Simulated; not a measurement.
In the unnamed program at the r²SCAN level (PAW), ZnGa₂Te₄ in the tetragonal phase (I-4; Zn on 2a, Ga on 2b, Ga on 2d, Te on 8g) relaxes to a = 6.018 Å, c = 11.903 Å. Zn has 4 nearest neighbours from 2.66 Å (tetrahedral); Ga on 2b has 4 nearest neighbours from 2.64 Å (tetrahedral); Ga on 2d has 4 nearest neighbours from 2.64 Å (tetrahedral); Te has 3 nearest neighbours from 2.64 Å (trigonal pyramidal). Its formation energy from the elements is -0.47 eV/atom, with no fitted shifts.

The Kohn–Sham gap is 1.49 eV (indirect). The valence maximum lies at Γ and the conduction minimum at M.

Measured, for comparison: gap (eV) 1.35 [temperature not stated; phase assumed; as given in Sangtae Kim, Miso Lee, Changho Hong et al., Scientific Data (2020), doi:10.1038/s41597-020-00723-8] against 1.49 (no spin–orbit coupling). The calculation is for a static lattice.

The first step of the workflow began from a Materials Project structure, measured or hypothetical; the Crystallography Open Database copy checked does not list it. Its standing as an ambient phase is unchecked. The r²SCAN relaxation kept the symmetry of its start; whether a distortion lowers the energy is not shown. The references are the lowest solids computed at this level, not always the standard phases. Scalar-relativistic: spin–orbit coupling is off unless named, which matters more the heavier the elements.

Potentials: the earlier of the program's two PAW sets. The files were generated under PBE; for other functionals the program regenerates the frozen cores, and for LDA and PBEsol the local potential too.
